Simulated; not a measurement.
## Lattice parameter a of some phosphides, arsenides and antimonides

Method: rVV10 (plane waves, PAW). References are measured values corrected to a static lattice or taken at low temperature (these still hold zero-point motion).

Values in Å.

```
solid             reference  rVV10  error (%)
----------------  ---------  -----  ---------
zinc-blende GaAs       5.64  5.779      +2.46
zinc-blende AlAs      5.649      ?          ?
zinc-blende InAs      6.047  6.216      +2.79
zinc-blende GaP       5.439  5.525      +1.58
zinc-blende InSb      6.468  6.655      +2.89
zinc-blende AlP       5.451  5.516      +1.19
zinc-blende BP        4.525  4.565      +0.88
zinc-blende InP       5.858  5.980      +2.08
```

### Question
Estimate the withheld rVV10 value.

### Answer
The errors of the other rows run from +0.88 % to +2.89 %, with a median of +2.08 %; carried to the reference 5.649 it gives 5.766 Å. The run gives 5.751 Å (+1.81 %); the row was picked among those where that median comes within half of the row's own error. Over these 8 solids the mean error is +1.96 %, the mean absolute error 1.96 % (median 1.94 %), and the worst case zinc-blende InSb at +2.89 %; the value is above the reference in 8 of 8 cases.

All these references are brought to a static lattice.

Spin–orbit coupling is left out, also for the solids with elements from indium on (zinc-blende InAs, zinc-blende InSb, zinc-blende InP); its size isn't shown.

Differences are worked out from the printed values.

Caveats: the gap of the solid is closed in this run (zinc-blende GaAs, zinc-blende InAs, zinc-blende InSb). The program's density-functional and Hartree–Fock values are scalar-relativistic unless marked +SOC, with PAW data made under PBE.

Not in this set, of the phosphides, arsenides and antimonides with a reference value in our tables and a result at some level: 14 for a reference at room or unstated temperature (zinc-blende BAs, chalcopyrite CdGeAs2, zinc-blende GaSb, anti-La2O3-type Mg3Sb2, NiAs-type MnAs and 9 more). These can be a level's worst cases. At least 3 more with a reference value are held back for tests. Layered and molecular crystals are counted apart.

References as tabulated in Mejia-Rodriguez and Trickey (2018), arXiv:1807.09216.
